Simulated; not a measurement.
# Property card for Hf

Hf:
```xyz
2
Lattice="3.1209 0.0000 0.0000 -1.5604 2.7027 0.0000 0.0000 0.0000 4.9388" Properties=species:S:1:pos:R:3 pbc="T T T"
Hf     0.0000     1.8018     3.7041
Hf     1.5604     0.9009     1.2347
```

Space group P6_3/mmc (No. 194), hcp (Mg type); conventional cell a = 3.1209 Å, b = 3.1209 Å, c = 4.9388 Å, α = 90.00°, β = 90.00°, γ = 120.00°.

Method: LDA in a plane-wave PAW code. The cell and atoms are relaxed at this level. Other levels are named where they apply.

### Cell and energy

* **Volume per atom**: 20.83 Å³
* **Density**: 14.23 g/cm³

### Electronic structure

- Electronic character: metallic (no gap)
- Density of states at the Fermi level: 0.71 states/eV per atom (mean over ±0.08 eV)

### Mechanics

* **Bulk modulus (Birch–Murnaghan fit)**: 120 GPa
* **Pressure derivative B′**: 3.4
* **Elastic constants (relaxed ions, GPa)**: C11 = 185, C12 = 85.8, C13 = 81.1, C33 = 216, C44 = 44.3
* **Mechanical stability**: stable (all eigenvalues of C positive)
* **Hill bulk and shear moduli**: 120 and 49.8 GPa
* **Young's modulus**: 131 GPa
* **Poisson's ratio**: 0.32
* **Debye temperature from the elastic constants**: 227 K

Measured values beside these (the calculation is for a static lattice, so differences also hold thermal and zero-point effects unless the basis says static lattice):

```tsv
quantity	measured	LDA	basis and source
V (Å³/atom)	22.30	20.83	static lattice; 0 K; as given in K. Lejaeghere, V. Van Speybroeck, G. Van Oost et al., Critical reviews in solid state and materials sciences (2013), arXiv:1204.2733
B₀ (GPa)	110	120	static lattice; 0 K; zero-point energy and finite temperature contributions removed; as given in Vázquez-Parga, Fernández-Martínez, Viñes, J. Chem. Theory Comput. (2023), doi:10.1021/acs.jctc.3c00612
```

The LDA relaxation kept the symmetry of its start. No spin polarisation was allowed. As this level gives no gap, shear constants depend on the k-mesh and smearing (Fermi–Dirac, 0.1 eV here). Axis ratios of metals converge slowly with the k-mesh, so a and c are less sure than the volume. On the denser mesh and wider smearing of the elastic run this cell carries a stress of 0.3 GPa. Spin–orbit coupling is left out wherever it is not named.

Potentials: the later of the program's two PAW sets.
